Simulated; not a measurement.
# AlC (quartet): inputs that go wrong at distance Al1–C2 = 3.215 Å

3 inputs are run for AlC (quartet) as typed; the log has to tell whether the result can be used and what must change.

Method: the settings change from run to run; program: unnamed code, Gaussian basis.

23 further runs of the same task are left out: 16 that didn't finish, 7 set aside as unsound or not needed.

## (1) The system

The geometry derives from a PBE0/def2-TZVP stationary point (not a proven minimum). One bond is set to the value named and the two fragments are kept rigid.

2 atoms, charge 0, spin multiplicity 4.

Atoms are counted from 1 here; the program's logs count them from 0.

No contacts short enough for the rule that draws bonds.

## (2) Input 1

in.yaml reads:

```yaml
crystal:
  periodic: [false, false, false]
  atoms:
    - {symbol: Al, position_ang: [0.000000, 0.000000, 0.000000]}
    - {symbol: C, position_ang: [0.000000, 0.000000, 3.215000]}
basis:
  gaussian: {orbitals: 6-31G}
magnetization: {spin_polarized: false, initial_magnetization: 3}
correlation: {method: fic_mrcisd_q_relaxed, electrons: all, active_space: {window: {electrons: 9, orbitals: 6}, states: [{multiplicity: 4, weights: [0.5, 1, 1]}]}}
```

Command:

```console
$ dft run in.yaml --threads 1 --pin off --events-out ev --progress --plain --max-ram 2393MiB
```

Standard output:

```text
Functional definition: HF
  name "HF"
  cite "Fock, Z. Phys. 61, 126 (1930) doi:10.1007/BF01340294"
  parent pbe
  exchange = exact_x
  correlation = 0
448 factors; integrals over basis functions are off by at most 9.9e-8 eV
mean field evaluation 1: about -7605.6852 eV, gradient 8.6e0 eV
mean field evaluation 2: about -7605.6996 eV, gradient 8.6e0 eV
mean field evaluation 4: about -7605.4484 eV, gradient 9.9e0 eV
mean field evaluation 8: about -7605.9069 eV, gradient 8.0e0 eV
mean field evaluation 16: about -7606.7667 eV, gradient 7.3e-3 eV
mean field evaluation 32: about -7606.5128 eV, gradient 2.7e-2 eV
mean field evaluation 64: about -7606.4096 eV, gradient 1.4e0 eV
mean field evaluation 96: about -7606.7498 eV, gradient 3.2e-1 eV
mean field evaluation 128: about -7606.7363 eV, gradient 9.6e-1 eV
mean field evaluation 160: about -7605.5410 eV, gradient 6.6e0 eV
mean field evaluation 192: about -7606.3196 eV, gradient 2.3e-4 eV
mean field evaluation 224: about -7606.7460 eV, gradient 3.8e-1 eV
mean field evaluation 256: about -7606.3196 eV, gradient 1.7e-2 eV
mean field evaluation 288: about -7606.7667 eV, gradient 2.1e-5 eV
mean field -7606.76669640 eV, -279.5435200412 hartree, gradient 2.4e-6 eV, S^2 3.750000; 20 other end points of the search recorded, 0 dependent functions left out
[... 1 line left out ...]
state -7604.28323114 eV, -279.4522543760 hartree
state -7601.26347411 eV, -279.3412803522 hartree
state -7600.53670966 eV, -279.3145722512 hartree
contracted CI cycle   1: correlation -0.00000000 eV, -0.0000000000 hartree, residual 1.11e1 eV
contracted CI cycle   2: correlation -3.31654421 eV, -0.1218807516 hartree, residual 3.78e0 eV
contracted CI cycle   3: correlation -3.78982051 eV, -0.1392733350 hartree, residual 1.75e0 eV
contracted CI cycle   4: correlation -3.88196669 eV, -0.1426596447 hartree, residual 7.69e-1 eV
contracted CI cycle   5: correlation -3.90272319 eV, -0.1434224319 hartree, residual 3.92e-1 eV
contracted CI cycle   6: correlation -3.91206864 eV, -0.1437658708 hartree, residual 3.40e-1 eV
contracted CI cycle   7: correlation -3.91922984 eV, -0.1440290400 hartree, residual 2.97e-1 eV
contracted CI cycle   8: correlation -3.92174321 eV, -0.1441214048 hartree, residual 1.40e-1 eV
contracted CI cycle   9: correlation -3.92241005 eV, -0.1441459107 hartree, residual 7.47e-2 eV
contracted CI cycle  10: correlation -3.92257591 eV, -0.1441520060 hartree, residual 4.11e-2 eV
contracted CI cycle  11: correlation -3.92261739 eV, -0.1441535301 hartree, residual 1.75e-2 eV
contracted CI cycle  12: correlation -3.92262710 eV, -0.1441538870 hartree, residual 9.98e-3 eV
contracted CI cycle  13: correlation -3.92263005 eV, -0.1441539955 hartree, residual 5.74e-3 eV
contracted CI cycle  14: correlation -3.92263108 eV, -0.1441540334 hartree, residual 3.41e-3 eV
contracted CI cycle  15: correlation -3.92263146 eV, -0.1441540474 hartree, residual 2.16e-3 eV
contracted CI cycle  16: correlation -3.92263161 eV, -0.1441540528 hartree, residual 1.52e-3 eV
contracted CI cycle  17: correlation -3.92263167 eV, -0.1441540551 hartree, residual 1.07e-3 eV
contracted CI cycle  18: correlation -3.92263169 eV, -0.1441540558 hartree, residual 5.50e-4 eV
contracted CI cycle  19: correlation -3.92263170 eV, -0.1441540560 hartree, residual 2.20e-4 eV
state -7604.28323114 eV, -279.4522543760 hartree; corrected -7610.00523423 eV, -279.6625341111 hartree
contracted CI cycle   1: correlation 0.00000000 eV, 0.0000000000 hartree, residual 1.06e1 eV
contracted CI cycle   2: correlation -2.98141966 eV, -0.1095651516 hartree, residual 3.89e0 eV
contracted CI cycle   3: correlation -2.00709661 eV, -0.0737594400 hartree, residual 5.50e0 eV
contracted CI cycle   4: correlation -3.01110819 eV, -0.1106561848 hartree, residual 3.49e0 eV
contracted CI cycle   5: correlation -3.40030876 eV, -0.1249590422 hartree, residual 2.20e0 eV
contracted CI cycle   6: correlation -3.16192092 eV, -0.1161984507 hartree, residual 3.81e0 eV
[... 2005 lines left out ...]
contracted CI cycle 263: correlation -2.57142750 eV, -0.0944982177 hartree, residual 2.04e0 eV
contracted CI cycle 264: correlation -2.57142653 eV, -0.0944981819 hartree, residual 2.04e0 eV
contracted CI cycle 265: correlation -2.57149881 eV, -0.0945008384 hartree, residual 1.97e0 eV
contracted CI cycle 266: correlation -2.57149512 eV, -0.0945007025 hartree, residual 1.98e0 eV
contracted CI cycle 267: correlation -2.57157953 eV, -0.0945038045 hartree, residual 1.92e0 eV
contracted CI cycle 268: correlation -2.57157060 eV, -0.0945034764 hartree, residual 1.92e0 eV
contracted CI cycle 269: correlation -2.57166687 eV, -0.0945070143 hartree, residual 1.87e0 eV
contracted CI cycle 270: correlation -2.57164981 eV, -0.0945063873 hartree, residual 1.88e0 eV
contracted CI cycle 271: correlation -2.57175797 eV, -0.0945103623 hartree, residual 1.83e0 eV
contracted CI cycle 272: correlation -2.57172992 eV, -0.0945093314 hartree, residual 1.84e0 eV
contracted CI cycle 273: correlation -2.57184991 eV, -0.0945137411 hartree, residual 1.80e0 eV
contracted CI cycle 274: correlation -2.57180856 eV, -0.0945122214 hartree, residual 1.81e0 eV
contracted CI cycle 275: correlation -2.57194004 eV, -0.0945170533 hartree, residual 1.78e0 eV
contracted CI cycle 276: correlation -2.57188401 eV, -0.0945149940 hartree, residual 1.79e0 eV
contracted CI cycle 277: correlation -2.57202632 eV, -0.0945202241 hartree, residual 1.78e0 eV
contracted CI cycle 278: correlation -2.57195529 eV, -0.0945176137 hartree, residual 1.78e0 eV
contracted CI cycle 279: correlation -2.57210755 eV, -0.0945232090 hartree, residual 1.78e0 eV
contracted CI cycle 280: correlation -2.57202217 eV, -0.0945200713 hartree, residual 1.78e0 eV
contracted CI cycle 281: correlation -2.57218335 eV, -0.0945259945 hartree, residual 1.79e0 eV
contracted CI cycle 282: correlation -2.57208494 eV, -0.0945223780 hartree, residual 1.78e0 eV
contracted CI cycle 283: correlation -2.57225402 eV, -0.0945285918 hartree, residual 1.81e0 eV
contracted CI cycle 284: correlation -2.57214424 eV, -0.0945245574 hartree, residual 1.79e0 eV
contracted CI cycle 285: correlation -2.57232034 eV, -0.0945310288 hartree, residual 1.83e0 eV
contracted CI cycle 286: correlation -2.57220088 eV, -0.0945266390 hartree, residual 1.80e0 eV
contracted CI cycle 287: correlation -2.57238325 eV, -0.0945333410 hartree, residual 1.85e0 eV
contracted CI cycle 288: correlation -2.57225568 eV, -0.0945286525 hartree, residual 1.81e0 eV
contracted CI cycle 289: correlation -2.57244379 eV, -0.0945355655 hartree, residual 1.88e0 eV
contracted CI cycle 290: correlation -2.57230937 eV, -0.0945306258 hartree, residual 1.83e0 eV
contracted CI cycle 291: correlation -2.57250288 eV, -0.0945377371 hartree, residual 1.90e0 eV
contracted CI cycle 292: correlation -2.57236263 eV, -0.0945325830 hartree, residual 1.84e0 eV
contracted CI cycle 293: correlation -2.57256137 eV, -0.0945398867 hartree, residual 1.93e0 eV
contracted CI cycle 294: correlation -2.57241600 eV, -0.0945345442 hartree, residual 1.86e0 eV
contracted CI cycle 295: correlation -2.57261999 eV, -0.0945420409 hartree, residual 1.96e0 eV
contracted CI cycle 296: correlation -2.57246994 eV, -0.0945365267 hartree, residual 1.89e0 eV
contracted CI cycle 297: correlation -2.57267936 eV, -0.0945442225 hartree, residual 2.00e0 eV
contracted CI cycle 298: correlation -2.57252485 eV, -0.0945385446 hartree, residual 1.91e0 eV
contracted CI cycle 299: correlation -2.57274002 eV, -0.0945464518 hartree, residual 2.03e0 eV
contracted CI cycle 300: correlation -2.57258106 eV, -0.0945406100 hartree, residual 1.94e0 eV
state -7598.31290180 eV, -279.2328488196 hartree; corrected -7602.52728841 eV, -279.3877246709 hartree
state -7605.61186119 eV, -279.5010806298 hartree; corrected -7609.26251464 eV, -279.6352396697 hartree
state -7600.55261157 eV, -279.3151566357 hartree; corrected -7607.86698813 eV, -279.5839550164 hartree
state -7600.54633684 eV, -279.3149260434 hartree; corrected -7604.14799576 eV, -279.4472845675 hartree
1 active orbitals were swapped for others, from the solution at -7601.06441809 eV, -279.3339651782 hartree to that at -7601.56195160 eV, -279.3522491976 hartree; typed "places" are swapped only where nearly empty or full, and so, without "given_window_search", are "orbital_numbers", "shells" and a window whose orbitals a file names under [Active]
WARN: 1 active orbitals are nearly empty or full. The corrections depend on them more than the energy does, and are more stable in an active space without them
WARN: the results are in doubt because the states' residual is 2.6e-1 eV, above 2.2e-3 eV
WARN: the results are in doubt because another end's mean lies 0.015 eV lower, and its corrected mean 4.534 eV higher
Total energy: -7606.65849649 eV, -279.5395437675 hartree
In doubt: the states' residual is 2.6e-1 eV, above 2.2e-3 eV
In doubt: another end's mean lies 0.015 eV lower, and its corrected mean 4.534 eV higher
```

It took 1.7 min on 1 thread of Arm Neoverse N1, shared host.

**Diagnosis.** The run did not converge.

## (3) Input 2

in.yaml reads:

```yaml
crystal:
  periodic: [false, false, false]
  atoms:
    - {symbol: Al, position_ang: [0.000000, 0.000000, 0.000000]}
    - {symbol: C, position_ang: [0.000000, 0.000000, 3.215000]}
basis:
  gaussian: {orbitals: cc-pVDZ}
magnetization: {spin_polarized: false, initial_magnetization: 3}
correlation: {method: fic_mrcisd_q, electrons: valence, active_space: {window: {electrons: 5, orbitals: 5}, states: [{multiplicity: 5, weights: [1, 1, 1, 1, 1, 1, 1, 1, 1, 1, 1, 1, 1, 1, 1, 1, 1, 1, 1, 1, 1, 1, 1, 1, 1, 1, 1, 1, 1, 1]}]}}
```

Launched as before.

Standard output:

```text
Functional definition: HF
  name "HF"
  cite "Fock, Z. Phys. 61, 126 (1930) doi:10.1007/BF01340294"
  parent pbe
  exchange = exact_x
  correlation = 0
569 factors; integrals over basis functions are off by at most 1.1e-7 eV
mean field evaluation 1: about -7606.3959 eV, gradient 9.5e0 eV
mean field evaluation 2: about -7606.3968 eV, gradient 9.5e0 eV
mean field evaluation 4: about -7606.3888 eV, gradient 9.7e0 eV
mean field evaluation 8: about -7606.8211 eV, gradient 7.1e0 eV
mean field evaluation 16: about -7607.4712 eV, gradient 1.2e-6 eV
mean field evaluation 32: about -7607.1071 eV, gradient 1.4e-3 eV
mean field evaluation 64: about -7607.4658 eV, gradient 5.1e-1 eV
mean field evaluation 96: about -7606.9005 eV, gradient 6.0e-1 eV
mean field evaluation 128: about -7607.2936 eV, gradient 2.8e0 eV
mean field evaluation 160: about -7606.4173 eV, gradient 6.8e-1 eV
mean field -7607.47117524 eV, -279.5694091608 hartree, gradient 1.4e-6 eV, S^2 3.750000; 16 other end points of the search recorded, 0 dependent functions left out
reference -7607.47117524 eV, -279.5694091608 hartree; 11, 8 occupied and 21, 24 virtual orbitals, 569 factors
Error: 5 electrons in 5 orbitals have no state of multiplicity 5
```

It took 1.5 s on 1 thread of Arm Neoverse N1, shared host.

What is wrong: The run stopped with an error. The list of states asked for (weights, spin or count) can't be met. To mend it, mend what the message names.

## (4) Input 3

in.yaml reads:

```yaml
crystal:
  periodic: [false, false, false]
  atoms:
    - {symbol: Al, position_ang: [0.000000, 0.000000, 0.000000]}
    - {symbol: C, position_ang: [0.000000, 0.000000, 3.215000]}
basis:
  gaussian: {orbitals: aug-cc-pVDZ}
magnetization: {spin_polarized: false, initial_magnetization: 3}
correlation: {method: mp2, frozen_orbitals: {Al: 9}}
accuracy: high
output: {forces: true}
```

Same command.

Standard output:

```text
Functional definition: HF
  name "HF"
  cite "Fock, Z. Phys. 61, 126 (1930) doi:10.1007/BF01340294"
  parent pbe
  exchange = exact_x
  correlation = 0
Error: "frozen_orbitals" has no count for C
```

Run time: 0.06 s. Hardware: 1 thread of Arm Neoverse N1, shared host.

Diagnosis: The run was refused. The frozen-orbital counts are incomplete or too large. Cure: leave frozen_orbitals out, or give each element a count that its core has.

## (5) How the runs ended

| input | level | ended | cause | time |
| --- | --- | --- | --- | --- |
| 1 | MRCISD+Q(relaxed)(9,6)/6-31G | not converged | see the log | 1.7 min |
| 2 | MRCISD+Q(5,5)/cc-pVDZ | stopped by an error | the list of states asked for (weights, spin or count) can't be met | 1.5 s |
| 3 | MP2 on ROHF/aug-cc-pVDZ | refused | the frozen-orbital counts are incomplete or too large | 0.06 s |

1 not converged, 1 stopped by an error, 1 refused.
